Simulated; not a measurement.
System: hcp Zn. Method: PBE (PAW).

A perfect cell of 2 atoms has -6638.0693 eV. A cell of 36 sites with one atom taken out, atoms relaxed at the host's volume, has -116165.7825 eV. Energies are extrapolated to zero smearing.

Defect cell: Run with plane-wave cutoff 500 eV, 5×5×5 k mesh, Fermi–Dirac smearing 0.1 eV, cell of 36 sites, scalar-relativistic PAW data made under PBE.

Perfect cell: Settings: plane-wave cutoff 500 eV, 15×15×10 k mesh (along the axes of the cell as run), Fermi–Dirac smearing 0.1 eV, scalar-relativistic PAW data made under PBE.

**Question.** Work out the vacancy formation energy, and the share of vacant sites at 550 K if the formation entropy is left out.

**Answer.** E_f = E(35) − 35 × E_bulk per atom = -116165.7825 − 35 × (-6638.0693/2) = 0.43 eV. With k_B T = 0.04740 eV, exp(−0.43/0.04740) = 1e-04. Before relaxation the value is 0.58 eV.

Measured, for comparison: vacancy formation energy 0.54 eV (temperature not stated, not corrected to a static lattice, monovacancy; as tabulated in Garrity and Choudhary (2023), arXiv:2112.11585).

The cell is finite, so the vacancy feels its images.

Note: energies are extrapolated to zero smearing, and mesh and cell size move such values by some hundredths of an eV or more.

The program is a first-principles code.
